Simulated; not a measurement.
# CH2P (doublet): correlated methods under varied settings at a displaced geometry (v1)

What do other methods and options give for CH2P (doublet) at this geometry, and how long do they take?

The runs use an electronic-structure code, Gaussian basis; the settings change from run to run.

17 further runs of the same task are left out: 2 for a mislabelled method, 6 that didn't finish, 9 set aside as unsound or not needed.

## Step 1: What is computed

The geometry is a PBE0/def2-TZVP stationary point (not a proven minimum) with its atoms shifted at random (size 0.040 Å).

4 atoms, charge 0, spin multiplicity 2.

Atoms are counted from 1 here; the program's logs count them from 0.

Bond lengths: C1–P2 1.628 Å, C1–H3 1.057 Å, P2–H4 1.442 Å. Angles: P2–C1–H3 138.4°, C1–P2–H4 99.6°.

## Step 2: CISD/def2-mTZVP

The input, in.yaml:

```yaml
crystal:
  periodic: [false, false, false]
  atoms:
    - {symbol: C, position_ang: [0.000764, -0.166820, 1.132784]}
    - {symbol: P, position_ang: [-0.000069, 0.093120, -0.474627]}
    - {symbol: H, position_ang: [0.047895, 0.397698, 2.025441]}
    - {symbol: H, position_ang: [-0.054882, -1.271403, -0.938610]}
basis:
  gaussian: {orbitals: def2-mTZVP}
magnetization: {spin_polarized: false, initial_magnetization: 1}
correlation: {active_space: {ras: {orbitals: [5, 1, 35], electrons: 11, max_holes: 2, max_particles: 2}, fixed_orbitals: true}}
```

On the command line:

```bash
$ dft run in.yaml --threads 1 --pin off --events-out ev --progress --plain --max-ram 2393MiB
```

Log:

```text
Functional definition: HF
  name "HF"
  cite "Fock, Z. Phys. 61, 126 (1930) doi:10.1007/BF01340294"
  parent pbe
  exchange = exact_x
  correlation = 0
423 factors; integrals over basis functions are off by at most 1.3e-3 eV
mean field evaluation 1: about -10329.5032 eV, gradient 1.9e1 eV
mean field evaluation 2: about -10329.5093 eV, gradient 1.9e1 eV
mean field evaluation 4: about -10331.2091 eV, gradient 2.8e0 eV
mean field evaluation 8: about -10331.3897 eV, gradient 1.4e-1 eV
mean field evaluation 16: about -10331.1685 eV, gradient 4.6e0 eV
mean field -10331.38993180 eV, -379.6715771260 hartree, gradient 2.3e-6 eV, S^2 0.750000; 2 other end points of the search recorded, 0 dependent functions left out
reference -10331.38993180 eV, -379.6715771260 hartree; 12, 11 occupied and 35, 36 virtual orbitals, 423 factors
state -10337.69645148 eV, -379.9033374494 hartree
Total energy: -10337.69645148 eV, -379.9033374494 hartree
```

It took 2.7 s on 1 thread of Arm Neoverse V1, shared host.

From the report: 80,541 determinants.

## Step 3: BCCD(T)/6-31G

in.yaml, as its differences from that of step 2:

```diff
@@ -8,4 +8,6 @@
 basis:
-  gaussian: {orbitals: def2-mTZVP}
+  gaussian: {orbitals: 6-31G}
 magnetization: {spin_polarized: false, initial_magnetization: 1}
-correlation: {active_space: {ras: {orbitals: [5, 1, 35], electrons: 11, max_holes: 2, max_particles: 2}, fixed_orbitals: true}}
+hamiltonian: {xc: {name: PBE0}}
+correlation: {method: bccd_t, electrons: valence, diis_vectors: 2}
+scf: {lower_state_search: off}
```

The command is unchanged.

Log:

```text
Functional definition: PBE0
  name "PBE0"
  cite "Adamo & Barone, J. Chem. Phys. 110, 6158 (1999) doi:10.1063/1.478522"
  cite "Perdew, Burke & Ernzerhof, Phys. Rev. Lett. 77, 3865 (1996) doi:10.1103/PhysRevLett.77.3865"
  parent pbe
  parameter a = 0.25
  parameter kappa = 0.804
  parameter beta = 0.06672455060314922
  exchange = (1 - a)*pbe_x(kappa = kappa, mu = beta*pi^2/3) + a*exact_x
  correlation = pbe_c(beta = beta)
these checks for a lower state are left out or cut short: stability, starts, cluster_reference, orbital_swaps, neighbouring_geometries, increment
331 factors; integrals over basis functions are off by at most 2.6e-4 eV
mean field evaluation 1: about -10344.9869 eV, gradient 3.2e1 eV
mean field evaluation 2: about -10345.0698 eV, gradient 3.2e1 eV
mean field evaluation 4: about -10347.9850 eV, gradient 8.2e0 eV
mean field evaluation 8: about -10348.3283 eV, gradient 1.0e0 eV
mean field evaluation 16: about -10348.3334 eV, gradient 7.4e-5 eV
mean field -10348.33339160 eV, -380.2942377889 hartree, gradient 1.6e-6 eV, S^2 0.750000; 0 other end points of the search recorded, 0 dependent functions left out
6 core orbitals not correlated: weight in the atoms' cores, before any rotation towards them, 1.000 or more for the frozen orbitals, at most 0.000 for the correlated occupied ones
reference -10328.69655566 eV, -379.5725973785 hartree; 6, 5 occupied and 14, 15 virtual orbitals, 331 factors
second order -4.09499347 eV of doubles, -0.20463332 eV of singles
cycle   1  -4.36413614 eV  change   -7.2e-2 eV  update   9.8e-2
cycle   2  -4.57481683 eV  change   -2.1e-1 eV  update   4.6e-2
cycle   3  -4.69717183 eV  change   -1.2e-1 eV  update   2.6e-2
cycle   4  -4.72143723 eV  change   -2.4e-2 eV  update   1.3e-2
cycle   5  -4.72723018 eV  change   -5.8e-3 eV  update   7.0e-3
cycle   6  -4.72275605 eV  change    4.5e-3 eV  update   3.7e-3
cycle   7  -4.72250877 eV  change    2.5e-4 eV  update   1.7e-3
cycle   8  -4.72187561 eV  change    6.3e-4 eV  update   8.9e-4
cycle   9  -4.72146689 eV  change    4.1e-4 eV  update   5.1e-4
cycle  10  -4.72145605 eV  change    1.1e-5 eV  update   3.5e-4
cycle  11  -4.72130563 eV  change    1.5e-4 eV  update   2.4e-4
cycle  12  -4.72136907 eV  change   -6.3e-5 eV  update   1.7e-4
cycle  13  -4.72135326 eV  change    1.6e-5 eV  update   1.1e-4
cycle  14  -4.72141279 eV  change   -6.0e-5 eV  update   7.4e-5
cycle  15  -4.72141574 eV  change   -2.9e-6 eV  update   5.0e-5
cycle  16  -4.72143413 eV  change   -1.8e-5 eV  update   3.3e-5
cycle  17  -4.72142758 eV  change    6.6e-6 eV  update   2.4e-5
cycle  18  -4.72142902 eV  change   -1.4e-6 eV  update   1.5e-5
cycle  19  -4.72141997 eV  change    9.1e-6 eV  update   1.1e-5
perturbative correction -0.15766502 eV, -0.0057940824 hartree
Total energy: -10333.57564064 eV, -379.7519004446 hartree
Checks for a lower state left out: stability, starts, cluster_reference, orbital_swaps, neighbouring_geometries, increment
```

Wall time 0.84 s (1 thread of Arm Neoverse V1, shared host).

From the report: correlation -4.8791 eV; largest double amplitude 0.17.

## Step 4: HF/6-31++G**

in.yaml, as its differences from that of step 3:

```diff
@@ -8,6 +8,5 @@
 basis:
-  gaussian: {orbitals: 6-31G}
+  gaussian: {orbitals: "6-31++G**"}
 magnetization: {spin_polarized: false, initial_magnetization: 1}
-hamiltonian: {xc: {name: PBE0}}
-correlation: {method: bccd_t, electrons: valence, diis_vectors: 2}
-scf: {lower_state_search: off}
+hamiltonian: {xc: hf}
+output: {forces: true, orbitals: {seedname: orbitals}}
```

The command is unchanged.

Log:

```text
Functional definition: HF
  name "HF"
  cite "Fock, Z. Phys. 61, 126 (1930) doi:10.1007/BF01340294"
  parent pbe
  exchange = exact_x
  correlation = 0
481 factors; integrals over basis functions are off by at most 6.5e-4 eV
mean field evaluation 1: about -10328.6315 eV, gradient 2.1e1 eV
mean field evaluation 2: about -10328.6672 eV, gradient 2.1e1 eV
mean field evaluation 4: about -10330.5770 eV, gradient 2.8e0 eV
mean field evaluation 8: about -10330.7631 eV, gradient 4.3e-1 eV
mean field evaluation 16: about -10325.1823 eV, gradient 2.0e1 eV
mean field evaluation 32: about -10325.7475 eV, gradient 5.5e0 eV
mean field -10330.76620480 eV, -379.6486555816 hartree, gradient 1.1e-5 eV, S^2 0.750000; 0 other end points of the search recorded, 0 dependent functions left out
the calculation of the forces begins
reference -10330.76620480 eV, -379.6486555816 hartree; 12, 11 occupied and 42, 43 virtual orbitals, 481 factors
Total energy: -10330.76620480 eV, -379.6486555816 hartree
Atom 0 at     0.000764    -0.166820     1.132784 Å, force     0.028033    -0.407336    -0.454540 eV/Å
Atom 1 at    -0.000069     0.093120    -0.474627 Å, force    -0.018973    -0.519253    -0.363658 eV/Å
Atom 2 at     0.047895     0.397698     2.025441 Å, force    -0.014275     0.315023     0.507675 eV/Å
Atom 3 at    -0.054882    -1.271403    -0.938610 Å, force     0.005215     0.611567     0.310522 eV/Å
Dipole moment:     0.004571    -0.016302     0.107681 e Å
```

Run time: 0.57 s. Hardware: 1 thread of Arm Neoverse V1, shared host.

## Step 5: NEVPT4(SD)(3,8)/6-31G

in.yaml, as its differences from that of step 4:

```diff
@@ -8,5 +8,4 @@
 basis:
-  gaussian: {orbitals: "6-31++G**"}
+  gaussian: {orbitals: 6-31G}
 magnetization: {spin_polarized: false, initial_magnetization: 1}
-hamiltonian: {xc: hf}
-output: {forces: true, orbitals: {seedname: orbitals}}
+correlation: {method: fic_nevpt4_sd, electrons: all, active_space: {window: {electrons: 3, orbitals: 8}}}
```

Launched as before.

Log:

```text
Functional definition: HF
  name "HF"
  cite "Fock, Z. Phys. 61, 126 (1930) doi:10.1007/BF01340294"
  parent pbe
  exchange = exact_x
  correlation = 0
331 factors; integrals over basis functions are off by at most 2.6e-4 eV
mean field evaluation 1: about -10327.8409 eV, gradient 1.2e1 eV
mean field evaluation 2: about -10327.8440 eV, gradient 1.2e1 eV
mean field evaluation 4: about -10328.8720 eV, gradient 2.1e0 eV
mean field evaluation 8: about -10328.9704 eV, gradient 9.9e-4 eV
mean field -10328.97036464 eV, -379.5826596728 hartree, gradient 2.8e-6 eV, S^2 0.750000; 1 other end points of the search recorded, 0 dependent functions left out
reference -10328.97036464 eV, -379.5826596728 hartree; 12, 11 occupied and 14, 15 virtual orbitals, 331 factors
state -10330.12609156 eV, -379.6251318540 hartree
state -10330.12609156 eV, -379.6251318540 hartree; corrected -10333.59624619 eV, -379.7526576844 hartree
Total energy: -10333.59624619 eV, -379.7526576844 hartree
```

It took 2.2 s on 1 thread of Arm Neoverse V1, shared host; peak memory 0.27 GiB.

From the report: 224 determinants; active occupations 1.86, 0.99, 0.14, 0.00, 0.00, 0.00, 0.00, 0.00.

## Step 6: CCSDT on ROHF/STO-3G

in.yaml, as its differences from that of step 5:

```diff
@@ -8,4 +8,4 @@
 basis:
-  gaussian: {orbitals: 6-31G}
+  gaussian: {orbitals: STO-3G}
 magnetization: {spin_polarized: false, initial_magnetization: 1}
-correlation: {method: fic_nevpt4_sd, electrons: all, active_space: {window: {electrons: 3, orbitals: 8}}}
+correlation: {method: ccsdt, electrons: outside_noble_gas, diis_vectors: 12}
```

Launched as before.

Log:

```text
Functional definition: HF
  name "HF"
  cite "Fock, Z. Phys. 61, 126 (1930) doi:10.1007/BF01340294"
  parent pbe
  exchange = exact_x
  correlation = 0
264 factors; integrals over basis functions are off by at most 2.7e-8 eV
mean field evaluation 1: about -10212.5441 eV, gradient 7.1e0 eV
mean field evaluation 2: about -10212.5649 eV, gradient 7.1e0 eV
mean field evaluation 4: about -10213.2868 eV, gradient 1.4e0 eV
mean field evaluation 8: about -10213.3331 eV, gradient 9.0e-5 eV
mean field evaluation 16: about -10213.3143 eV, gradient 2.4e-1 eV
mean field evaluation 32: about -10210.4214 eV, gradient 1.9e0 eV
mean field evaluation 64: about -10210.0415 eV, gradient 4.8e-2 eV
mean field -10213.33278156 eV, -375.3330568769 hartree, gradient 7.2e-6 eV, S^2 0.750000; 2 other end points of the search recorded, 0 dependent functions left out
mean field evaluation 96: about -10213.2912 eV, gradient 4.2e-1 eV
mean field evaluation 128: about -10213.2701 eV, gradient 9.6e-2 eV
mean field evaluation 160: about -10214.2322 eV, gradient 9.6e-6 eV
determinant -10213.33278156 eV, -375.3330568769 hartree, with singles and doubles -10217.07761828 eV, -375.4706770878 hartree
determinant -10210.46556188 eV, -375.2276884969 hartree, with singles and doubles -10212.81713026 eV, -375.3141070408 hartree
determinant -10210.04148386 eV, -375.2121039171 hartree, with singles and doubles -10213.14476254 eV, -375.3261473052 hartree
determinant -10213.31257901 eV, -375.3323144467 hartree, with singles and doubles -10217.08054177 eV, -375.4707845242 hartree
determinant -10213.31257901 eV, -375.3323144467 hartree, with singles and doubles -10217.09088715 eV, -375.4711647099 hartree
determinant -10213.33278156 eV, -375.3330568769 hartree, with singles and doubles -10217.08760747 eV, -375.4710441840 hartree
unrestricted determinant -10214.23221458 eV, -375.3661104307 hartree, S^2 1.3569
6 core orbitals not correlated: weight in the atoms' cores, before any rotation towards them, 1.000 or more for the frozen orbitals, at most 0.000 for the correlated occupied ones
reference -10213.33278156 eV, -375.3330568769 hartree; 6, 5 occupied and 4, 5 virtual orbitals, 264 factors
second order -2.77575040 eV of doubles, -0.02882188 eV of singles
cycle   1  -3.27923624 eV  change   -4.7e-1 eV  update   9.1e-2
cycle   2  -3.61077397 eV  change   -3.3e-1 eV  update   4.5e-2
cycle   3  -3.75984563 eV  change   -1.5e-1 eV  update   2.7e-2
cycle   4  -3.77813640 eV  change   -1.8e-2 eV  update   1.3e-2
cycle   5  -3.78803679 eV  change   -9.9e-3 eV  update   6.7e-3
cycle   6  -3.79290190 eV  change   -4.9e-3 eV  update   4.9e-3
cycle   7  -3.79652801 eV  change   -3.6e-3 eV  update   3.2e-3
cycle   8  -3.80260625 eV  change   -6.1e-3 eV  update   1.8e-3
cycle   9  -3.80357297 eV  change   -9.7e-4 eV  update   7.1e-4
cycle  10  -3.80292127 eV  change    6.5e-4 eV  update   2.3e-4
cycle  11  -3.80307827 eV  change   -1.6e-4 eV  update   1.1e-4
cycle  12  -3.80312191 eV  change   -4.4e-5 eV  update   5.7e-5
cycle  13  -3.80309039 eV  change    3.2e-5 eV  update   2.9e-5
cycle  14  -3.80309892 eV  change   -8.5e-6 eV  update   1.3e-5
cycle  15  -3.80309486 eV  change    4.1e-6 eV  update   4.6e-6
cycle  16  -3.80309809 eV  change   -3.2e-6 eV  update   2.0e-6
cycle  17  -3.80309681 eV  change    1.3e-6 eV  update   8.8e-7
cycle  18  -3.80309565 eV  change    1.2e-6 eV  update   3.5e-7
Total energy: -10217.13587722 eV, -375.4728180643 hartree
```

Wall time 0.78 s (1 thread of Arm Neoverse V1, shared host).

From the report: correlation -3.8031 eV; T1 0.030; largest double amplitude 0.25.

(Part 1 of 2 ends here.)
